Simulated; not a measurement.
# CHSi (doublet): B3LYP, wB97M-V over a scan of the distance Si1–C2, 6-31G

How well do these functionals follow the top wave-function level for CHSi (doublet) over a scan of the distance Si1–C2?

Computed with an electronic-structure code, Gaussian basis. Level: 6-31G, all electrons in the functionals.

Plan: B3LYP, wB97M-V, at 1.379 Å; 1.517 Å; 1.726 Å; 1.896 Å; 2.088 Å; 2.356 Å; 2.724 Å; 3.157 Å; 3.840 Å; 4.619 Å; 5.809 Å.

33 further runs of the same task are left out: 8 for a known fault of the program, 23 that didn't finish, 2 set aside as unsound or not needed.

### 1 The geometry

The geometry derives from a PBE0/def2-TZVP stationary point (not a proven minimum). One bond is set to the value named and the two fragments are kept rigid.

3 atoms, charge 0, spin multiplicity 2.

Atoms are counted from 1 here; the program's logs count them from 0.

Bond lengths: Si1–C2 1.726 Å, Si1–H3 1.500 Å. Angles: C2–Si1–H3 180.0°.

No dispersion term is added; wB97M-V holds VV10 nonlocal correlation. B3LYP takes the VWN-RPA correlation.

The geometry shown and the zero of energy belong to the point 1.726 Å. The yardstick, FCI, and other wave-function levels (R restricted, U unrestricted, valence and pair active spaces) come from earlier runs.

### 2 B3LYP, 1.379 Å

The input, in.yaml:

```yaml
crystal:
  periodic: [false, false, false]
  atoms:
    - {symbol: Si, position_ang: [0.000000, 0.000000, 0.040178]}
    - {symbol: C, position_ang: [0.000000, 0.000000, 1.419178]}
    - {symbol: H, position_ang: [0.000000, 0.000000, -1.459355]}
basis:
  gaussian: {orbitals: 6-31G}
magnetization: {spin_polarized: true, initial_magnetization: 1}
hamiltonian: {xc: {name: B3LYP}}
```

Started as:

```sh
dft run in.yaml --threads 1 --pin off --events-out ev --progress --plain --max-ram 2393MiB
```

The log of the run:

```text
Functional definition: B3LYP
  name "B3LYP"
  cite "Stephens, Devlin, Chabalowski & Frisch, J. Phys. Chem. 98, 11623 (1994) doi:10.1021/j100096a001"
  cite "Becke, Phys. Rev. A 38, 3098 (1988) doi:10.1103/PhysRevA.38.3098"
  cite "Lee, Yang & Parr, Phys. Rev. B 37, 785 (1988) doi:10.1103/PhysRevB.37.785"
  cite "Vosko, Wilk & Nusair, Can. J. Phys. 58, 1200 (1980) doi:10.1139/p80-159"
  parameter a0 = 0.2
  parameter ax = 0.72
  parameter ac = 0.81
  exchange = (1 - a0 - ax)*slater_x + ax*b88_x + a0*exact_x
  correlation = (1 - ac)*vwn_rpa_c + ac*lyp_c
299 factors; integrals over basis functions are off by at most 1.3e-4 eV
mean field evaluation 1: about -8912.2446 eV, gradient 3.8e1 eV
mean field evaluation 2: about -8871.8137 eV, gradient 7.0e1 eV
mean field evaluation 4: about -8920.4598 eV, gradient 2.4e0 eV
mean field evaluation 8: about -8920.5422 eV, gradient 1.8e-1 eV
mean field evaluation 16: about -8920.5438 eV, gradient 3.7e-4 eV
mean field -8920.54381651 eV, -327.8239386949 hartree, gradient 3.6e-5 eV, S^2 0.782615; 0 other end points of the search recorded, 0 dependent functions left out
reference -8920.54399457 eV, -327.8239452385 hartree; 11, 10 occupied and 13, 14 virtual orbitals, 299 factors
Total energy: -8920.54399457 eV, -327.8239452385 hartree
```

It took 0.76 s on 1 thread of Arm Neoverse V1, shared host.

From the report: ⟨S²⟩ of the determinant 0.783 (pure doublet: 0.75).

### 3 B3LYP, 1.517 Å

The input, in.yaml:

```yaml
crystal:
  periodic: [false, false, false]
  atoms:
    - {symbol: Si, position_ang: [0.000000, 0.000000, 0.005822]}
    - {symbol: C, position_ang: [0.000000, 0.000000, -1.511178]}
    - {symbol: H, position_ang: [0.000000, 0.000000, 1.505355]}
basis:
  gaussian: {orbitals: 6-31G}
magnetization: {spin_polarized: true, initial_magnetization: 1}
hamiltonian: {xc: {name: B3LYP}}
```

Same command.

The log of the run (excerpt; [...] marks lines left out):

```text
Functional definition: B3LYP
  name "B3LYP"
  cite "Stephens, Devlin, Chabalowski & Frisch, J. Phys. Chem. 98, 11623 (1994) doi:10.1021/j100096a001"
  cite "Becke, Phys. Rev. A 38, 3098 (1988) doi:10.1103/PhysRevA.38.3098"
  cite "Lee, Yang & Parr, Phys. Rev. B 37, 785 (1988) doi:10.1103/PhysRevB.37.785"
  cite "Vosko, Wilk & Nusair, Can. J. Phys. 58, 1200 (1980) doi:10.1139/p80-159"
[...]
299 factors; integrals over basis functions are off by at most 1.4e-4 eV
[...]
mean field -8922.35263747 eV, -327.8904116391 hartree, gradient 1.9e-5 eV, S^2 0.810970; 3 other end points of the search recorded, 0 dependent functions left out
reference -8922.35281493 eV, -327.8904181607 hartree; 11, 10 occupied and 13, 14 virtual orbitals, 299 factors
Total energy: -8922.35281493 eV, -327.8904181607 hartree
```

Wall time 1.8 s (1 thread of Arm Neoverse V1, shared host).

From the report: ⟨S²⟩ of the determinant 0.811 (pure doublet: 0.75).

### 4 B3LYP, 1.726 Å

The input, in.yaml:

```yaml
crystal:
  periodic: [false, false, false]
  atoms:
    - {symbol: Si, position_ang: [0.000000, 0.000000, 0.075579]}
    - {symbol: C, position_ang: [0.000000, 0.000000, -1.650691]}
    - {symbol: H, position_ang: [0.000000, 0.000000, 1.575112]}
basis:
  gaussian: {orbitals: 6-31G}
magnetization: {spin_polarized: true, initial_magnetization: 1}
hamiltonian: {xc: {name: B3LYP}}
```

Same command.

The log of the run (excerpt; [...] marks lines left out):

```text
Functional definition: B3LYP
  name "B3LYP"
  cite "Stephens, Devlin, Chabalowski & Frisch, J. Phys. Chem. 98, 11623 (1994) doi:10.1021/j100096a001"
  cite "Becke, Phys. Rev. A 38, 3098 (1988) doi:10.1103/PhysRevA.38.3098"
  cite "Lee, Yang & Parr, Phys. Rev. B 37, 785 (1988) doi:10.1103/PhysRevB.37.785"
  cite "Vosko, Wilk & Nusair, Can. J. Phys. 58, 1200 (1980) doi:10.1139/p80-159"
[...]
299 factors; integrals over basis functions are off by at most 1.6e-4 eV
[...]
mean field -8923.15995129 eV, -327.9200798748 hartree, gradient 1.1e-5 eV, S^2 0.751762; 4 other end points of the search recorded, 0 dependent functions left out
reference -8923.16013464 eV, -327.9200866128 hartree; 11, 10 occupied and 13, 14 virtual orbitals, 299 factors
Total energy: -8923.16013464 eV, -327.9200866128 hartree
```

Run time: 1.3 s. Hardware: 1 thread of Arm Neoverse V1, shared host.

From the report: ⟨S²⟩ of the determinant 0.752 (pure doublet: 0.75).

### 5 B3LYP, 1.896 Å

The input, in.yaml:

```yaml
crystal:
  periodic: [false, false, false]
  atoms:
    - {symbol: Si, position_ang: [0.000000, 0.000000, 0.132156]}
    - {symbol: C, position_ang: [0.000000, 0.000000, -1.763844]}
    - {symbol: H, position_ang: [0.000000, 0.000000, 1.631689]}
basis:
  gaussian: {orbitals: 6-31G}
magnetization: {spin_polarized: true, initial_magnetization: 1}
hamiltonian: {xc: {name: B3LYP}}
```

Launched as before.

The log of the run (excerpt; [...] marks lines left out):

```text
Functional definition: B3LYP
  name "B3LYP"
  cite "Stephens, Devlin, Chabalowski & Frisch, J. Phys. Chem. 98, 11623 (1994) doi:10.1021/j100096a001"
  cite "Becke, Phys. Rev. A 38, 3098 (1988) doi:10.1103/PhysRevA.38.3098"
  cite "Lee, Yang & Parr, Phys. Rev. B 37, 785 (1988) doi:10.1103/PhysRevB.37.785"
  cite "Vosko, Wilk & Nusair, Can. J. Phys. 58, 1200 (1980) doi:10.1139/p80-159"
[...]
299 factors; integrals over basis functions are off by at most 1.8e-4 eV
[...]
mean field -8923.07393081 eV, -327.9169186806 hartree, gradient 3.9e-6 eV, S^2 0.760543; 4 other end points of the search recorded, 0 dependent functions left out
reference -8923.07411490 eV, -327.9169254458 hartree; 11, 10 occupied and 13, 14 virtual orbitals, 299 factors
Total energy: -8923.07411490 eV, -327.9169254458 hartree
```

Wall time 1.4 s (1 thread of Arm Neoverse V1, shared host).

From the report: ⟨S²⟩ of the determinant 0.761 (pure doublet: 0.75).

From 1.726 Å: +2.0 kcal/mol.

### 6 B3LYP, 2.088 Å

The input, in.yaml:

```yaml
crystal:
  periodic: [false, false, false]
  atoms:
    - {symbol: Si, position_ang: [0.000000, 0.000000, 0.196156]}
    - {symbol: C, position_ang: [0.000000, 0.000000, -1.891844]}
    - {symbol: H, position_ang: [0.000000, 0.000000, 1.695689]}
basis:
  gaussian: {orbitals: 6-31G}
magnetization: {spin_polarized: true, initial_magnetization: 1}
hamiltonian: {xc: {name: B3LYP}}
```

The command is unchanged.

The log of the run (excerpt; [...] marks lines left out):

```text
Functional definition: B3LYP
  name "B3LYP"
  cite "Stephens, Devlin, Chabalowski & Frisch, J. Phys. Chem. 98, 11623 (1994) doi:10.1021/j100096a001"
  cite "Becke, Phys. Rev. A 38, 3098 (1988) doi:10.1103/PhysRevA.38.3098"
  cite "Lee, Yang & Parr, Phys. Rev. B 37, 785 (1988) doi:10.1103/PhysRevB.37.785"
  cite "Vosko, Wilk & Nusair, Can. J. Phys. 58, 1200 (1980) doi:10.1139/p80-159"
[...]
299 factors; integrals over basis functions are off by at most 1.9e-4 eV
[...]
mean field -8922.51053022 eV, -327.8962140906 hartree, gradient 4.9e-5 eV, S^2 1.032982; 7 other end points of the search recorded, 0 dependent functions left out
reference -8922.51071623 eV, -327.8962209265 hartree; 11, 10 occupied and 13, 14 virtual orbitals, 299 factors
Total energy: -8922.51071623 eV, -327.8962209265 hartree
```

Wall time 2.2 s (1 thread of Arm Neoverse V1, shared host).

From the report: ⟨S²⟩ of the determinant 1.033 (pure doublet: 0.75).

From 1.726 Å: +15.0 kcal/mol.

### 7 B3LYP, 2.356 Å

The input, in.yaml:

```yaml
crystal:
  periodic: [false, false, false]
  atoms:
    - {symbol: Si, position_ang: [0.000000, 0.000000, 0.285489]}
    - {symbol: C, position_ang: [0.000000, 0.000000, -2.070511]}
    - {symbol: H, position_ang: [0.000000, 0.000000, 1.785022]}
basis:
  gaussian: {orbitals: 6-31G}
magnetization: {spin_polarized: true, initial_magnetization: 1}
hamiltonian: {xc: {name: B3LYP}}
```

Launched as before.

The log of the run (excerpt; [...] marks lines left out):

```text
Functional definition: B3LYP
  name "B3LYP"
  cite "Stephens, Devlin, Chabalowski & Frisch, J. Phys. Chem. 98, 11623 (1994) doi:10.1021/j100096a001"
  cite "Becke, Phys. Rev. A 38, 3098 (1988) doi:10.1103/PhysRevA.38.3098"
  cite "Lee, Yang & Parr, Phys. Rev. B 37, 785 (1988) doi:10.1103/PhysRevB.37.785"
  cite "Vosko, Wilk & Nusair, Can. J. Phys. 58, 1200 (1980) doi:10.1139/p80-159"
[...]
299 factors; integrals over basis functions are off by at most 2.0e-4 eV
[...]
mean field -8921.72370936 eV, -327.8672989574 hartree, gradient 1.7e-5 eV, S^2 1.425844; 12 other end points of the search recorded, 0 dependent functions left out
reference -8921.72389815 eV, -327.8673058955 hartree; 11, 10 occupied and 13, 14 virtual orbitals, 299 factors
Total energy: -8921.72389815 eV, -327.8673058955 hartree
```

Wall time 3.6 s (1 thread of Arm Neoverse V1, shared host).

From the report: ⟨S²⟩ of the determinant 1.426 (pure doublet: 0.75). The determinant is far from a pure spin state, so its energy mixes those of several spin states (harmless only where they are near-degenerate, as at dissociation).

From 1.726 Å: +33.1 kcal/mol.

### 8 B3LYP, 2.724 Å

The input, in.yaml:

```yaml
crystal:
  periodic: [false, false, false]
  atoms:
    - {symbol: Si, position_ang: [0.000000, 0.000000, 0.408156]}
    - {symbol: C, position_ang: [0.000000, 0.000000, -2.315844]}
    - {symbol: H, position_ang: [0.000000, 0.000000, 1.907689]}
basis:
  gaussian: {orbitals: 6-31G}
magnetization: {spin_polarized: true, initial_magnetization: 1}
hamiltonian: {xc: {name: B3LYP}}
```

The command is unchanged.

The log of the run (excerpt; [...] marks lines left out):

```text
Functional definition: B3LYP
  name "B3LYP"
  cite "Stephens, Devlin, Chabalowski & Frisch, J. Phys. Chem. 98, 11623 (1994) doi:10.1021/j100096a001"
  cite "Becke, Phys. Rev. A 38, 3098 (1988) doi:10.1103/PhysRevA.38.3098"
  cite "Lee, Yang & Parr, Phys. Rev. B 37, 785 (1988) doi:10.1103/PhysRevB.37.785"
  cite "Vosko, Wilk & Nusair, Can. J. Phys. 58, 1200 (1980) doi:10.1139/p80-159"
[...]
299 factors; integrals over basis functions are off by at most 2.0e-4 eV
[...]
mean field -8921.02576430 eV, -327.8416499496 hartree, gradient 1.0e-5 eV, S^2 1.646481; 10 other end points of the search recorded, 0 dependent functions left out
reference -8921.02596036 eV, -327.8416571548 hartree; 11, 10 occupied and 13, 14 virtual orbitals, 299 factors
Total energy: -8921.02596036 eV, -327.8416571548 hartree
```

Run time: 3.3 s. Hardware: 1 thread of Arm Neoverse V1, shared host.

From the report: ⟨S²⟩ of the determinant 1.646 (pure doublet: 0.75). The determinant is far from a pure spin state, so its energy mixes those of several spin states (harmless only where they are near-degenerate, as at dissociation).

From 1.726 Å: +49.2 kcal/mol.

### 9 B3LYP, 3.157 Å

The input, in.yaml:

```yaml
crystal:
  periodic: [false, false, false]
  atoms:
    - {symbol: Si, position_ang: [0.000000, 0.000000, 0.552489]}
    - {symbol: C, position_ang: [0.000000, 0.000000, -2.604511]}
    - {symbol: H, position_ang: [0.000000, 0.000000, 2.052022]}
basis:
  gaussian: {orbitals: 6-31G}
magnetization: {spin_polarized: true, initial_magnetization: 1}
hamiltonian: {xc: {name: B3LYP}}
```

Same command.

The log of the run (excerpt; [...] marks lines left out):

```text
Functional definition: B3LYP
  name "B3LYP"
  cite "Stephens, Devlin, Chabalowski & Frisch, J. Phys. Chem. 98, 11623 (1994) doi:10.1021/j100096a001"
  cite "Becke, Phys. Rev. A 38, 3098 (1988) doi:10.1103/PhysRevA.38.3098"
  cite "Lee, Yang & Parr, Phys. Rev. B 37, 785 (1988) doi:10.1103/PhysRevB.37.785"
  cite "Vosko, Wilk & Nusair, Can. J. Phys. 58, 1200 (1980) doi:10.1139/p80-159"
[...]
299 factors; integrals over basis functions are off by at most 2.0e-4 eV
[...]
mean field -8920.65903046 eV, -327.8281727294 hartree, gradient 1.6e-5 eV, S^2 1.725513; 11 other end points of the search recorded, 0 dependent functions left out
reference -8920.65923248 eV, -327.8281801535 hartree; 11, 10 occupied and 13, 14 virtual orbitals, 299 factors
Total energy: -8920.65923248 eV, -327.8281801535 hartree
```

It took 3.7 s on 1 thread of Arm Neoverse V1, shared host.

From the report: ⟨S²⟩ of the determinant 1.726 (pure doublet: 0.75). The determinant is far from a pure spin state, so its energy mixes those of several spin states (harmless only where they are near-degenerate, as at dissociation).

From 1.726 Å: +57.7 kcal/mol.

### 10 B3LYP, 3.840 Å

The input, in.yaml:

```yaml
crystal:
  periodic: [false, false, false]
  atoms:
    - {symbol: Si, position_ang: [0.000000, 0.000000, 0.780156]}
    - {symbol: C, position_ang: [0.000000, 0.000000, -3.059844]}
    - {symbol: H, position_ang: [0.000000, 0.000000, 2.279689]}
basis:
  gaussian: {orbitals: 6-31G}
magnetization: {spin_polarized: true, initial_magnetization: 1}
hamiltonian: {xc: {name: B3LYP}}
```

The command is unchanged.

The log of the run (excerpt; [...] marks lines left out):

```text
Functional definition: B3LYP
  name "B3LYP"
  cite "Stephens, Devlin, Chabalowski & Frisch, J. Phys. Chem. 98, 11623 (1994) doi:10.1021/j100096a001"
  cite "Becke, Phys. Rev. A 38, 3098 (1988) doi:10.1103/PhysRevA.38.3098"
  cite "Lee, Yang & Parr, Phys. Rev. B 37, 785 (1988) doi:10.1103/PhysRevB.37.785"
  cite "Vosko, Wilk & Nusair, Can. J. Phys. 58, 1200 (1980) doi:10.1139/p80-159"
[...]
299 factors; integrals over basis functions are off by at most 2.0e-4 eV
[...]
mean field -8920.47025319 eV, -327.8212352927 hartree, gradient 3.4e-6 eV, S^2 1.749230; 13 other end points of the search recorded, 0 dependent functions left out
reference -8920.47046817 eV, -327.8212431932 hartree; 11, 10 occupied and 13, 14 virtual orbitals, 299 factors
Total energy: -8920.47046817 eV, -327.8212431932 hartree
```

It took 5.5 s on 1 thread of Arm Neoverse V1, shared host.

From the report: ⟨S²⟩ of the determinant 1.749 (pure doublet: 0.75). The determinant is far from a pure spin state, so its energy mixes those of several spin states (harmless only where they are near-degenerate, as at dissociation).

From 1.726 Å: +62.0 kcal/mol.

### 11 B3LYP, 4.619 Å

The input, in.yaml:

```yaml
crystal:
  periodic: [false, false, false]
  atoms:
    - {symbol: Si, position_ang: [0.000000, 0.000000, 1.039822]}
    - {symbol: C, position_ang: [0.000000, 0.000000, -3.579178]}
    - {symbol: H, position_ang: [0.000000, 0.000000, 2.539355]}
basis:
  gaussian: {orbitals: 6-31G}
magnetization: {spin_polarized: true, initial_magnetization: 1}
hamiltonian: {xc: {name: B3LYP}}
```

Launched as before.

The log of the run (excerpt; [...] marks lines left out):

```text
Functional definition: B3LYP
  name "B3LYP"
  cite "Stephens, Devlin, Chabalowski & Frisch, J. Phys. Chem. 98, 11623 (1994) doi:10.1021/j100096a001"
  cite "Becke, Phys. Rev. A 38, 3098 (1988) doi:10.1103/PhysRevA.38.3098"
  cite "Lee, Yang & Parr, Phys. Rev. B 37, 785 (1988) doi:10.1103/PhysRevB.37.785"
  cite "Vosko, Wilk & Nusair, Can. J. Phys. 58, 1200 (1980) doi:10.1139/p80-159"
[...]
299 factors; integrals over basis functions are off by at most 2.0e-4 eV
[...]
mean field -8920.41706066 eV, -327.8192805034 hartree, gradient 2.5e-6 eV, S^2 1.751625; 13 other end points of the search recorded, 0 dependent functions left out
reference -8920.41729401 eV, -327.8192890790 hartree; 11, 10 occupied and 13, 14 virtual orbitals, 299 factors
Total energy: -8920.41729401 eV, -327.8192890790 hartree
```

Run time: 7 s. Hardware: 1 thread of Arm Neoverse V1, shared host.

From the report: ⟨S²⟩ of the determinant 1.752 (pure doublet: 0.75). The determinant is far from a pure spin state, so its energy mixes those of several spin states (harmless only where they are near-degenerate, as at dissociation).

From 1.726 Å: +63.3 kcal/mol.

### 12 B3LYP, 5.809 Å

The input, in.yaml:

```yaml
crystal:
  periodic: [false, false, false]
  atoms:
    - {symbol: Si, position_ang: [0.000000, 0.000000, 1.436489]}
    - {symbol: C, position_ang: [0.000000, 0.000000, -4.372511]}
    - {symbol: H, position_ang: [0.000000, 0.000000, 2.936022]}
basis:
  gaussian: {orbitals: 6-31G}
magnetization: {spin_polarized: true, initial_magnetization: 1}
hamiltonian: {xc: {name: B3LYP}}
```

Launched as before.

The log of the run (excerpt; [...] marks lines left out):

```text
Functional definition: B3LYP
  name "B3LYP"
  cite "Stephens, Devlin, Chabalowski & Frisch, J. Phys. Chem. 98, 11623 (1994) doi:10.1021/j100096a001"
  cite "Becke, Phys. Rev. A 38, 3098 (1988) doi:10.1103/PhysRevA.38.3098"
  cite "Lee, Yang & Parr, Phys. Rev. B 37, 785 (1988) doi:10.1103/PhysRevB.37.785"
  cite "Vosko, Wilk & Nusair, Can. J. Phys. 58, 1200 (1980) doi:10.1139/p80-159"
[...]
299 factors; integrals over basis functions are off by at most 2.0e-4 eV
[...]
mean field -8920.40411841 eV, -327.8188048847 hartree, gradient 4.3e-6 eV, S^2 1.751735; 15 other end points of the search recorded, 0 dependent functions left out
reference -8920.40437312 eV, -327.8188142449 hartree; 11, 10 occupied and 13, 14 virtual orbitals, 299 factors
Total energy: -8920.40437312 eV, -327.8188142449 hartree
```

Wall time 17 s (1 thread of Arm Neoverse V1, shared host).

From the report: ⟨S²⟩ of the determinant 1.752 (pure doublet: 0.75). The determinant is far from a pure spin state, so its energy mixes those of several spin states (harmless only where they are near-degenerate, as at dissociation).

From 1.726 Å: +63.5 kcal/mol.

### 13 wB97M-V, 1.379 Å

The input, in.yaml:

```yaml
crystal:
  periodic: [false, false, false]
  atoms:
    - {symbol: Si, position_ang: [0.000000, 0.000000, 0.040178]}
    - {symbol: C, position_ang: [0.000000, 0.000000, 1.419178]}
    - {symbol: H, position_ang: [0.000000, 0.000000, -1.459355]}
basis:
  gaussian: {orbitals: 6-31G}
magnetization: {spin_polarized: true, initial_magnetization: 1}
hamiltonian: {xc: {name: wB97M-V}}
output: {orbitals: {seedname: orbitals}}
```

Launched as before.

The log of the run (excerpt; [...] marks lines left out):

```text
Functional definition: wB97M-V
  name "wB97M-V"
  cite "Mardirossian & Head-Gordon, J. Chem. Phys. 144, 214110 (2016) doi:10.1063/1.4952647"
  cite "Becke, J. Chem. Phys. 107, 8554 (1997) doi:10.1063/1.475007"
  cite "Vydrov & Van Voorhis, J. Chem. Phys. 133, 244103 (2010) doi:10.1063/1.3521275"
  # Of w^i u^j: cxij and so on, Table III.
[...]
  gx(w, u) = 1 - cx + cx01*u + cx10*w
  gss(w, u) = css00 + css04*u^4 + css10*w + css20*w^2 + css43*w^4*u^3
  gos(w, u) = cos00 + cos10*w + (cos20 + cos21*u)*w^2 + (cos60 + cos61*u)*w^6
[...]
      + integral(e_c_pw_mod_opposite_spin*gos(b97_w_opposite, b97_u_opposite)) + vv10(b, c)
299 factors; integrals over basis functions are off by at most 1.3e-4 eV
116 factors; integrals over basis functions are off by at most 3.3e-6 eV
[...]
mean field -8918.97482512 eV, -327.7662793249 hartree, gradient 7.1e-5 eV, S^2 0.784274; 1 other end points of the search recorded, 0 dependent functions left out
reference -8918.97485662 eV, -327.7662804823 hartree; 11, 10 occupied and 13, 14 virtual orbitals, 299 factors
Total energy: -8918.97485662 eV, -327.7662804823 hartree
```

Run time: 3.4 s. Hardware: 1 thread of Arm Neoverse V1, shared host.

From the report: ⟨S²⟩ of the determinant 0.784 (pure doublet: 0.75).

### 14 wB97M-V, 1.517 Å

The input, in.yaml:

```yaml
crystal:
  periodic: [false, false, false]
  atoms:
    - {symbol: Si, position_ang: [0.000000, 0.000000, 0.005822]}
    - {symbol: C, position_ang: [0.000000, 0.000000, -1.511178]}
    - {symbol: H, position_ang: [0.000000, 0.000000, 1.505355]}
basis:
  gaussian: {orbitals: 6-31G}
magnetization: {spin_polarized: true, initial_magnetization: 1}
hamiltonian: {xc: {name: wB97M-V}}
output: {orbitals: {seedname: orbitals}}
```

The command is unchanged.

The log of the run (excerpt; [...] marks lines left out):

```text
Functional definition: wB97M-V
  name "wB97M-V"
  cite "Mardirossian & Head-Gordon, J. Chem. Phys. 144, 214110 (2016) doi:10.1063/1.4952647"
  cite "Becke, J. Chem. Phys. 107, 8554 (1997) doi:10.1063/1.475007"
  cite "Vydrov & Van Voorhis, J. Chem. Phys. 133, 244103 (2010) doi:10.1063/1.3521275"
  # Of w^i u^j: cxij and so on, Table III.
[...]
  gx(w, u) = 1 - cx + cx01*u + cx10*w
  gss(w, u) = css00 + css04*u^4 + css10*w + css20*w^2 + css43*w^4*u^3
  gos(w, u) = cos00 + cos10*w + (cos20 + cos21*u)*w^2 + (cos60 + cos61*u)*w^6
[...]
      + integral(e_c_pw_mod_opposite_spin*gos(b97_w_opposite, b97_u_opposite)) + vv10(b, c)
299 factors; integrals over basis functions are off by at most 1.4e-4 eV
116 factors; integrals over basis functions are off by at most 3.8e-6 eV
[...]
mean field -8920.74048599 eV, -327.8311661652 hartree, gradient 1.5e-5 eV, S^2 0.813173; 2 other end points of the search recorded, 0 dependent functions left out
reference -8920.74051707 eV, -327.8311673073 hartree; 11, 10 occupied and 13, 14 virtual orbitals, 299 factors
Total energy: -8920.74051707 eV, -327.8311673073 hartree
```

Wall time 8 s (1 thread of Arm Neoverse V1, shared host).

From the report: ⟨S²⟩ of the determinant 0.813 (pure doublet: 0.75).

(Part 1 of 2 ends here.)
